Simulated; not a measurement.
# SiO (triplet): from Hartree-Fock to the top rungs at distance Si1–O2 = 3.212 Å, 6-31G, part 2 of 3

Gaussian basis; 6-31G, core rule «outside noble gas», up to 6 orbitals frozen. Earlier steps stand in the parts before.

### 10 CCSDTQ on UHF

File in.yaml:

```yaml
crystal:
  periodic: [false, false, false]
  atoms:
    - {symbol: Si, position_ang: [0.000000, 0.000000, 0.000000]}
    - {symbol: O, position_ang: [0.000000, 0.000000, 3.212000]}
basis:
  gaussian: {orbitals: 6-31G}
magnetization: {spin_polarized: true, initial_magnetization: 2}
correlation: {method: ccsdtq, electrons: outside_noble_gas}
```

Launch:

```console
> dft run in.yaml --threads 1 --pin off --events-out ev --progress --plain --max-ram 2393MiB
```

What it wrote:

```text
Functional definition: HF
  name "HF"
  cite "Fock, Z. Phys. 61, 126 (1930) doi:10.1007/BF01340294"
  parent pbe
  exchange = exact_x
  correlation = 0
373 factors; integrals over basis functions are off by at most 2.9e-8 eV
mean field evaluation 1: about -9888.4107 eV, gradient 2.0e1 eV
mean field evaluation 2: about -9888.4140 eV, gradient 2.0e1 eV
mean field evaluation 4: about -9890.8071 eV, gradient 6.6e0 eV
mean field evaluation 8: about -9891.2120 eV, gradient 1.2e0 eV
mean field evaluation 16: about -9893.7754 eV, gradient 1.1e-3 eV
mean field evaluation 32: about -9893.7913 eV, gradient 2.8e-6 eV
mean field evaluation 64: about -9893.7753 eV, gradient 5.3e-4 eV
mean field evaluation 96: about -9891.0075 eV, gradient 4.1e-1 eV
mean field evaluation 128: about -9891.0762 eV, gradient 6.7e-1 eV
mean field evaluation 160: about -9891.0279 eV, gradient 5.9e-1 eV
mean field evaluation 192: about -9893.8371 eV, gradient 2.0e-4 eV
mean field evaluation 224: about -9893.7926 eV, gradient 6.0e-2 eV
mean field evaluation 256: about -9893.7334 eV, gradient 1.7e-1 eV
mean field evaluation 288: about -9893.8106 eV, gradient 2.0e-1 eV
mean field evaluation 320: about -9891.0705 eV, gradient 4.2e0 eV
mean field evaluation 352: about -9893.5512 eV, gradient 1.4e-2 eV
mean field evaluation 384: about -9893.6156 eV, gradient 1.0e-1 eV
mean field evaluation 416: about -9893.5719 eV, gradient 2.3e-1 eV
mean field evaluation 448: about -9893.8316 eV, gradient 2.2e-1 eV
mean field evaluation 480: about -9892.9420 eV, gradient 3.9e-1 eV
mean field evaluation 512: about -9893.6136 eV, gradient 2.7e-4 eV
mean field evaluation 544: about -9891.2729 eV, gradient 2.6e-4 eV
mean field evaluation 576: about -9893.8369 eV, gradient 6.3e-2 eV
mean field evaluation 608: about -9893.1895 eV, gradient 5.0e-3 eV
mean field evaluation 640: about -9893.1895 eV, gradient 4.3e-3 eV
mean field evaluation 672: about -9892.9550 eV, gradient 6.1e-3 eV
mean field evaluation 704: about -9893.1712 eV, gradient 3.2e-2 eV
mean field evaluation 736: about -9893.1686 eV, gradient 1.3e-1 eV
mean field evaluation 768: about -9893.1895 eV, gradient 5.4e-2 eV
mean field evaluation 800: about -9892.7732 eV, gradient 1.7e-3 eV
mean field evaluation 832: about -9890.9824 eV, gradient 1.0e-2 eV
mean field evaluation 864: about -9890.9786 eV, gradient 1.9e-1 eV
mean field evaluation 896: about -9890.7683 eV, gradient 2.8e-4 eV
mean field evaluation 928: about -9893.7085 eV, gradient 6.5e-4 eV
mean field evaluation 960: about -9893.7228 eV, gradient 3.8e-4 eV
mean field evaluation 992: about -9893.5811 eV, gradient 1.3e-1 eV
mean field evaluation 1024: about -9893.6136 eV, gradient 1.9e-3 eV
mean field evaluation 1056: about -9893.7913 eV, gradient 3.0e-4 eV
mean field evaluation 1088: about -9893.0996 eV, gradient 8.9e-4 eV
mean field evaluation 1120: about -9893.1895 eV, gradient 1.2e-2 eV
mean field evaluation 1152: about -9893.8380 eV, gradient 1.6e-1 eV
mean field evaluation 1184: about -9893.7228 eV, gradient 9.3e-5 eV
mean field evaluation 1216: about -9893.7076 eV, gradient 4.2e-1 eV
mean field evaluation 1248: about -9893.5495 eV, gradient 4.7e-1 eV
mean field evaluation 1280: about -9893.6101 eV, gradient 7.8e-3 eV
mean field evaluation 1312: about -9892.8141 eV, gradient 5.8e0 eV
mean field evaluation 1344: about -9893.1557 eV, gradient 1.2e-3 eV
mean field evaluation 1376: about -9892.9285 eV, gradient 1.2e0 eV
mean field evaluation 1408: about -9892.4178 eV, gradient 4.4e0 eV
mean field evaluation 1440: about -9892.6209 eV, gradient 1.8e-2 eV
mean field evaluation 1472: about -9892.6084 eV, gradient 1.4e-2 eV
mean field evaluation 1504: about -9890.4643 eV, gradient 1.7e0 eV
mean field evaluation 1536: about -9893.6101 eV, gradient 4.0e-4 eV
mean field evaluation 1568: about -9893.7733 eV, gradient 4.7e-1 eV
mean field evaluation 1600: about -9893.7085 eV, gradient 5.8e-4 eV
mean field evaluation 1632: about -9893.5809 eV, gradient 4.1e-1 eV
mean field evaluation 1664: about -9893.0996 eV, gradient 6.2e-3 eV
mean field evaluation 1696: about -9892.9450 eV, gradient 1.5e-1 eV
mean field evaluation 1728: about -9893.0996 eV, gradient 1.1e-2 eV
mean field evaluation 1760: about -9892.6083 eV, gradient 3.1e-2 eV
mean field evaluation 1792: about -9892.6084 eV, gradient 6.4e-4 eV
mean field evaluation 1824: about -9890.8044 eV, gradient 1.5e-1 eV
mean field evaluation 1856: about -9890.8068 eV, gradient 4.6e0 eV
mean field evaluation 1888: about -9893.7223 eV, gradient 2.0e-1 eV
mean field evaluation 1920: about -9893.8369 eV, gradient 7.9e-2 eV
mean field evaluation 1952: about -9893.5512 eV, gradient 2.8e-2 eV
mean field evaluation 1984: about -9893.1895 eV, gradient 1.0e-3 eV
mean field evaluation 2016: about -9893.0722 eV, gradient 3.3e-3 eV
mean field evaluation 2048: about -9892.9429 eV, gradient 2.1e-3 eV
mean field evaluation 2080: about -9892.7360 eV, gradient 5.3e0 eV
mean field evaluation 2112: about -9892.9546 eV, gradient 1.9e-1 eV
mean field evaluation 2144: about -9892.7732 eV, gradient 4.5e-2 eV
mean field evaluation 2176: about -9890.7683 eV, gradient 1.1e-2 eV
mean field evaluation 2208: about -9893.7912 eV, gradient 4.2e-2 eV
mean field evaluation 2240: about -9893.8367 eV, gradient 1.2e-1 eV
mean field evaluation 2272: about -9893.6136 eV, gradient 2.8e-2 eV
mean field evaluation 2304: about -9893.1895 eV, gradient 1.6e-2 eV
mean field evaluation 2336: about -9892.9550 eV, gradient 1.0e-3 eV
mean field evaluation 2368: about -9893.1712 eV, gradient 7.3e-4 eV
mean field evaluation 2400: about -9892.9429 eV, gradient 2.1e-3 eV
mean field evaluation 2432: about -9888.8981 eV, gradient 6.5e0 eV
mean field evaluation 2464: about -9892.9544 eV, gradient 6.5e-3 eV
mean field evaluation 2496: about -9892.7608 eV, gradient 5.9e-1 eV
mean field evaluation 2528: about -9890.7624 eV, gradient 1.4e-1 eV
mean field evaluation 2560: about -9891.3621 eV, gradient 6.2e-1 eV
mean field evaluation 2592: about -9890.9098 eV, gradient 8.1e-1 eV
mean field evaluation 2624: about -9890.9059 eV, gradient 8.0e-2 eV
mean field evaluation 2656: about -9891.2320 eV, gradient 2.3e0 eV
mean field evaluation 2688: about -9890.7444 eV, gradient 2.9e0 eV
mean field evaluation 2720: about -9893.7841 eV, gradient 1.4e-1 eV
mean field evaluation 2752: about -9892.9381 eV, gradient 6.8e-2 eV
mean field -9893.83706400 eV, -363.5918058183 hartree, gradient 2.4e-6 eV, S^2 3.002038; 50 other end points of the search recorded, 0 dependent functions left out
determinant -9893.83706400 eV, -363.5918058183 hartree, with singles and doubles -9896.38827919 eV, -363.6855612474 hartree
determinant -9893.79125816 eV, -363.5901224849 hartree, with singles and doubles -9896.37761647 eV, -363.6851693996 hartree
determinant -9893.77534963 eV, -363.5895378572 hartree, with singles and doubles -9896.36293643 eV, -363.6846299180 hartree
determinant -9893.72281482 eV, -363.5876072385 hartree, with singles and doubles -9896.35054554 eV, -363.6841745612 hartree
determinant -9893.70851907 eV, -363.5870818793 hartree, with singles and doubles -9896.42443995 eV, -363.6868901309 hartree
determinant -9893.61359578 eV, -363.5835935129 hartree, with singles and doubles -9896.22942622 eV, -363.6797235082 hartree
determinant -9893.61012752 eV, -363.5834660567 hartree, with singles and doubles -9896.17413493 eV, -363.6776915909 hartree
determinant -9893.58145376 eV, -363.5824123153 hartree, with singles and doubles -9896.24360584 eV, -363.6802445997 hartree
determinant -9893.55124343 eV, -363.5813021060 hartree, with singles and doubles -9896.20201743 eV, -363.6787162539 hartree
determinant -9893.18950986 eV, -363.5680086426 hartree, with singles and doubles -9895.98491562 eV, -363.6707379097 hartree
determinant -9893.17123079 eV, -363.5673368994 hartree, with singles and doubles -9895.98009476 eV, -363.6705607463 hartree
determinant -9893.15573807 eV, -363.5667675523 hartree, with singles and doubles -9895.96662675 eV, -363.6700658059 hartree
determinant -9893.09964796 eV, -363.5647062788 hartree, with singles and doubles -9895.83286465 eV, -363.6651501396 hartree
determinant -9893.07216420 eV, -363.5636962692 hartree, with singles and doubles -9896.08237277 eV, -363.6743193936 hartree
determinant -9892.97286453 eV, -363.5600470736 hartree, with singles and doubles -9895.71392673 eV, -363.6607792516 hartree
determinant -9892.95501114 eV, -363.5593909736 hartree, with singles and doubles -9895.86710421 eV, -363.6664084199 hartree
determinant -9892.94519531 eV, -363.5590302484 hartree, with singles and doubles -9895.95394854 eV, -363.6695998902 hartree
determinant -9892.94287922 eV, -363.5589451337 hartree, with singles and doubles -9895.94703037 eV, -363.6693456523 hartree
determinant -9892.77324142 eV, -363.5527110598 hartree, with singles and doubles -9895.48995232 eV, -363.6525483439 hartree
determinant -9892.67132516 eV, -363.5489657061 hartree, with singles and doubles -9895.38689205 eV, -363.6487609486 hartree
determinant -9892.62090712 eV, -363.5471128775 hartree, with singles and doubles -9895.33833381 eV, -363.6469764662 hartree
determinant -9892.60836928 eV, -363.5466521202 hartree, with singles and doubles -9895.39495759 eV, -363.6490573520 hartree
determinant -9892.27060340 eV, -363.5342394533 hartree, with singles and doubles -9895.09888030 eV, -363.6381767123 hartree
determinant -9891.81866299 eV, -363.5176309494 hartree, with singles and doubles -9893.58064749 eV, -363.5823826856 hartree
determinant -9891.36476012 eV, -363.5009503267 hartree, with singles and doubles -9895.86413329 eV, -363.6662992408 hartree
determinant -9891.27290628 eV, -363.4975747604 hartree, with singles and doubles -9895.88314051 eV, -363.6669977432 hartree
determinant -9891.25277056 eV, -363.4968347860 hartree, with singles and doubles -9895.99329022 eV, -363.6710456706 hartree
determinant -9891.06948646 eV, -363.4900992195 hartree, with singles and doubles -9894.33500093 eV, -363.6101046631 hartree
determinant -9890.98240959 eV, -363.4868992036 hartree, with singles and doubles -9893.97605700 eV, -363.5969137171 hartree
determinant -9890.80777962 eV, -363.4804816708 hartree, with singles and doubles -9893.89330467 eV, -363.5938726249 hartree
determinant -9890.76832607 eV, -363.4790317795 hartree, with singles and doubles -9893.88215156 eV, -363.5934627557 hartree
determinant -9890.72391363 eV, -363.4773996523 hartree, with singles and doubles -9893.86211044 eV, -363.5927262580 hartree
determinant -9893.83706400 eV, -363.5918058183 hartree, with singles and doubles -9896.54061454 eV, -363.6911594683 hartree
determinant -9893.79125816 eV, -363.5901224849 hartree, with singles and doubles -9896.50897551 eV, -363.6899967553 hartree
determinant -9893.77534963 eV, -363.5895378572 hartree, with singles and doubles -9896.48002655 eV, -363.6889329007 hartree
determinant -9893.72281482 eV, -363.5876072385 hartree, with singles and doubles -9896.40262071 eV, -363.6860882884 hartree
determinant -9893.70851907 eV, -363.5870818793 hartree, with singles and doubles -9896.39494486 eV, -363.6858062063 hartree
determinant -9893.61359578 eV, -363.5835935129 hartree, with singles and doubles -9896.26137869 eV, -363.6808977401 hartree
determinant -9893.61012752 eV, -363.5834660567 hartree, with singles and doubles -9896.36499246 eV, -363.6847054757 hartree
determinant -9893.58145376 eV, -363.5824123153 hartree, with singles and doubles -9896.33563493 eV, -363.6836266066 hartree
determinant -9893.55124343 eV, -363.5813021060 hartree, with singles and doubles -9896.24134221 eV, -363.6801614128 hartree
determinant -9893.18950986 eV, -363.5680086426 hartree, with singles and doubles -9896.31037058 eV, -363.6826981588 hartree
determinant -9893.17123079 eV, -363.5673368994 hartree, with singles and doubles -9896.34819618 eV, -363.6840882240 hartree
determinant -9893.15573807 eV, -363.5667675523 hartree, with singles and doubles -9896.31598565 eV, -363.6829045089 hartree
determinant -9893.07216420 eV, -363.5636962692 hartree, with singles and doubles -9896.15207283 eV, -363.6768808236 hartree
determinant -9892.94519531 eV, -363.5590302484 hartree, with singles and doubles -9896.10224534 eV, -363.6750496972 hartree
determinant -9892.94287922 eV, -363.5589451337 hartree, with singles and doubles -9896.02926140 eV, -363.6723675869 hartree
determinant -9891.27290628 eV, -363.4975747604 hartree, with singles and doubles -9896.26387509 eV, -363.6809894809 hartree
determinant -9891.25277056 eV, -363.4968347860 hartree, with singles and doubles -9896.25293503 eV, -363.6805874412 hartree
6 core orbitals not correlated: weight in the atoms' cores, before any rotation towards them, 1.000 or more for the frozen orbitals, at most 0.000 for the correlated occupied ones
[... 1 line left out ...]
second order -1.81128617 eV of doubles, -0.00000000 eV of singles
[... 322 lines left out ...]
the amplitudes didn't converge, or were refused; trying again from the screening CCSD amplitudes
[... 321 lines left out ...]
Error: not converged in 300 cycles: update norm 2.014e-3, energy change -2.713e-4 eV, smallest ratio of the change in the update to the step in singles and doubles: 2.1e-3
```

Run time: 7.6 min. Hardware: 1 thread of Arm Neoverse V2, shared host; peak memory 0.37 GiB.

The run did not converge; it gives no energy for the table.

### 11 CASSCF and MRCISD+Q, 4 electrons in 4 orbitals

File in.yaml:

```yaml
crystal:
  periodic: [false, false, false]
  atoms:
    - {symbol: Si, position_ang: [0.000000, 0.000000, 0.000000]}
    - {symbol: O, position_ang: [0.000000, 0.000000, 3.212000]}
basis:
  gaussian: {orbitals: 6-31G}
magnetization: {spin_polarized: false, initial_magnetization: 2}
correlation: {method: fic_mrcisd_q, electrons: outside_noble_gas, active_space: {window: {electrons: 4, orbitals: 4}}}
```

Same command.

What it wrote:

```text
Functional definition: HF
  name "HF"
  cite "Fock, Z. Phys. 61, 126 (1930) doi:10.1007/BF01340294"
  parent pbe
  exchange = exact_x
  correlation = 0
215 factors; integrals over basis functions are off by at most 2.4e-4 eV
mean field evaluation 1: about -9888.2450 eV, gradient 2.7e1 eV
mean field evaluation 2: about -9888.2454 eV, gradient 2.7e1 eV
mean field evaluation 4: about -9889.3139 eV, gradient 2.3e1 eV
mean field evaluation 8: about -9890.9803 eV, gradient 2.2e-1 eV
mean field evaluation 16: about -9890.4232 eV, gradient 1.6e1 eV
mean field evaluation 32: about -9891.2422 eV, gradient 2.6e-6 eV
mean field evaluation 64: about -9890.8202 eV, gradient 1.1e1 eV
mean field evaluation 96: about -9892.6208 eV, gradient 2.6e-1 eV
mean field evaluation 128: about -9892.7077 eV, gradient 1.9e-2 eV
mean field evaluation 160: about -9892.6784 eV, gradient 3.2e-1 eV
mean field evaluation 192: about -9892.6563 eV, gradient 6.4e-1 eV
mean field evaluation 224: about -9892.5387 eV, gradient 1.5e-1 eV
mean field evaluation 256: about -9892.7067 eV, gradient 1.0e-1 eV
mean field evaluation 288: about -9890.9779 eV, gradient 4.4e-1 eV
mean field evaluation 320: about -9892.5641 eV, gradient 2.9e-3 eV
mean field evaluation 352: about -9890.4943 eV, gradient 9.8e0 eV
mean field -9892.70788137 eV, -363.5503091220 hartree, gradient 2.7e-6 eV, S^2 2.000000; 23 other end points of the search recorded, 0 dependent functions left out
reference -9892.70788137 eV, -363.5503091220 hartree; 12, 10 occupied and 10, 12 virtual orbitals, 215 factors
state -9894.32324621 eV, -363.6096726850 hartree
contracted CI cycle   1: correlation 0.00000000 eV, 0.0000000000 hartree, residual 1.26e1 eV
contracted CI cycle   2: correlation -2.16318497 eV, -0.0794955814 hartree, residual 1.85e0 eV
contracted CI cycle   3: correlation -2.23476459 eV, -0.0821260838 hartree, residual 4.51e-1 eV
contracted CI cycle   4: correlation -2.23942518 eV, -0.0822973575 hartree, residual 1.52e-1 eV
contracted CI cycle   5: correlation -2.24038726 eV, -0.0823327133 hartree, residual 1.12e-1 eV
contracted CI cycle   6: correlation -2.24113998 eV, -0.0823603752 hartree, residual 1.04e-1 eV
contracted CI cycle   7: correlation -2.24155986 eV, -0.0823758054 hartree, residual 6.51e-2 eV
contracted CI cycle   8: correlation -2.24167835 eV, -0.0823801597 hartree, residual 2.67e-2 eV
contracted CI cycle   9: correlation -2.24170358 eV, -0.0823810869 hartree, residual 1.60e-2 eV
contracted CI cycle  10: correlation -2.24171200 eV, -0.0823813964 hartree, residual 9.32e-3 eV
contracted CI cycle  11: correlation -2.24171592 eV, -0.0823815405 hartree, residual 5.56e-3 eV
contracted CI cycle  12: correlation -2.24171664 eV, -0.0823815669 hartree, residual 2.24e-3 eV
contracted CI cycle  13: correlation -2.24171678 eV, -0.0823815723 hartree, residual 1.14e-3 eV
state -9894.32324621 eV, -363.6096726850 hartree; corrected -9896.67245658 eV, -363.6960045738 hartree
state -9894.28401610 eV, -363.6082310051 hartree
contracted CI cycle   1: correlation 0.00000000 eV, 0.0000000000 hartree, residual 1.27e1 eV
contracted CI cycle   2: correlation -2.17995792 eV, -0.0801119761 hartree, residual 1.95e0 eV
contracted CI cycle   3: correlation -2.25539977 eV, -0.0828844129 hartree, residual 5.03e-1 eV
contracted CI cycle   4: correlation -2.26062060 eV, -0.0830762746 hartree, residual 1.55e-1 eV
contracted CI cycle   5: correlation -2.26138463 eV, -0.0831043524 hartree, residual 1.00e-1 eV
contracted CI cycle   6: correlation -2.26199336 eV, -0.0831267228 hartree, residual 1.17e-1 eV
contracted CI cycle   7: correlation -2.26256043 eV, -0.0831475621 hartree, residual 6.93e-2 eV
contracted CI cycle   8: correlation -2.26270409 eV, -0.0831528415 hartree, residual 2.32e-2 eV
contracted CI cycle   9: correlation -2.26272418 eV, -0.0831535799 hartree, residual 1.54e-2 eV
contracted CI cycle  10: correlation -2.26273241 eV, -0.0831538822 hartree, residual 9.62e-3 eV
contracted CI cycle  11: correlation -2.26273638 eV, -0.0831540284 hartree, residual 6.47e-3 eV
contracted CI cycle  12: correlation -2.26273759 eV, -0.0831540728 hartree, residual 3.55e-3 eV
contracted CI cycle  13: correlation -2.26273788 eV, -0.0831540834 hartree, residual 1.32e-3 eV
state -9894.28401610 eV, -363.6082310051 hartree; corrected -9896.65372894 eV, -363.6953163455 hartree
state -9894.32324621 eV, -363.6096726850 hartree; corrected -9896.67245658 eV, -363.6960045738 hartree
state -9891.63836083 eV, -363.5110049671 hartree
contracted CI cycle   1: correlation 0.00000000 eV, 0.0000000000 hartree, residual 1.59e1 eV
contracted CI cycle   2: correlation -3.45617665 eV, -0.1270121492 hartree, residual 3.53e0 eV
contracted CI cycle   3: correlation -3.88995678 eV, -0.1429532750 hartree, residual 2.45e0 eV
contracted CI cycle   4: correlation -4.07783663 eV, -0.1498577320 hartree, residual 1.18e0 eV
contracted CI cycle   5: correlation -4.11745599 eV, -0.1513137167 hartree, residual 6.45e-1 eV
contracted CI cycle   6: correlation -4.12783475 eV, -0.1516951293 hartree, residual 2.69e-1 eV
contracted CI cycle   7: correlation -4.12983563 eV, -0.1517686600 hartree, residual 1.17e-1 eV
contracted CI cycle   8: correlation -4.13029317 eV, -0.1517854744 hartree, residual 6.32e-2 eV
contracted CI cycle   9: correlation -4.13046499 eV, -0.1517917888 hartree, residual 4.31e-2 eV
contracted CI cycle  10: correlation -4.13052420 eV, -0.1517939646 hartree, residual 2.14e-2 eV
contracted CI cycle  11: correlation -4.13054042 eV, -0.1517945606 hartree, residual 1.41e-2 eV
contracted CI cycle  12: correlation -4.13055159 eV, -0.1517949710 hartree, residual 1.28e-2 eV
contracted CI cycle  13: correlation -4.13055750 eV, -0.1517951883 hartree, residual 7.96e-3 eV
contracted CI cycle  14: correlation -4.13055922 eV, -0.1517952517 hartree, residual 3.33e-3 eV
contracted CI cycle  15: correlation -4.13055956 eV, -0.1517952640 hartree, residual 1.73e-3 eV
contracted CI cycle  16: correlation -4.13055965 eV, -0.1517952672 hartree, residual 9.01e-4 eV
contracted CI cycle  17: correlation -4.13055967 eV, -0.1517952680 hartree, residual 3.94e-4 eV
contracted CI cycle  18: correlation -4.13055967 eV, -0.1517952682 hartree, residual 1.52e-4 eV
state -9891.63836083 eV, -363.5110049671 hartree; corrected -9897.06293143 eV, -363.7103542599 hartree
state -9891.63836083 eV, -363.5110049671 hartree; corrected -9897.06293143 eV, -363.7103542599 hartree
the orbitals are reached from a further start. From the first start the search ends at -9894.32324614 eV, -363.6096726824 hartree
WARN: the results are in doubt because another end's mean lies 2.685 eV lower, and its corrected mean 0.390 eV higher
Total energy: -9897.06293143 eV, -363.7103542599 hartree
In doubt: another end's mean lies 2.685 eV lower, and its corrected mean 0.390 eV higher
```

Wall time 2 s (1 thread of Arm Neoverse V2, shared host).

From the report: 10 determinants; active occupations 1.96, 1.00, 1.00, 0.04. Mind the lines of doubt at the end of the log.

### 12 CASSCF and NEVPT2, 4 electrons in 4 orbitals

Changes to in.yaml since step 11:

```diff
@@ -8,2 +8,2 @@
 magnetization: {spin_polarized: false, initial_magnetization: 2}
-correlation: {method: fic_mrcisd_q, electrons: outside_noble_gas, active_space: {window: {electrons: 4, orbitals: 4}}}
+correlation: {method: sc_nevpt2, electrons: outside_noble_gas, active_space: {window: {electrons: 4, orbitals: 4}}}
```

The command is unchanged.

What it wrote, shortened:

```text
Functional definition: HF
  name "HF"
  cite "Fock, Z. Phys. 61, 126 (1930) doi:10.1007/BF01340294"
  parent pbe
[...]
215 factors; integrals over basis functions are off by at most 2.4e-4 eV
[...]
mean field -9892.70788137 eV, -363.5503091220 hartree, gradient 2.7e-6 eV, S^2 2.000000; 23 other end points of the search recorded, 0 dependent functions left out
[...]
state -9894.28401610 eV, -363.6082310051 hartree; corrected -9896.12018102 eV, -363.6757088213 hartree
state -9894.32324621 eV, -363.6096726850 hartree; corrected -9896.12210499 eV, -363.6757795261 hartree
state -9891.63836083 eV, -363.5110049671 hartree
state -9891.63836083 eV, -363.5110049671 hartree; corrected -9895.27783518 eV, -363.6447531828 hartree
state -9894.32324621 eV, -363.6096726850 hartree; corrected -9896.12210499 eV, -363.6757795261 hartree
Total energy: -9896.12210499 eV, -363.6757795261 hartree
```

Wall time 1.3 s (1 thread of Arm Neoverse V2, shared host).

From the report: 20 determinants; active occupations 1.05, 1.05, 0.95, 0.95.

(Part 2 of 3 ends here.)
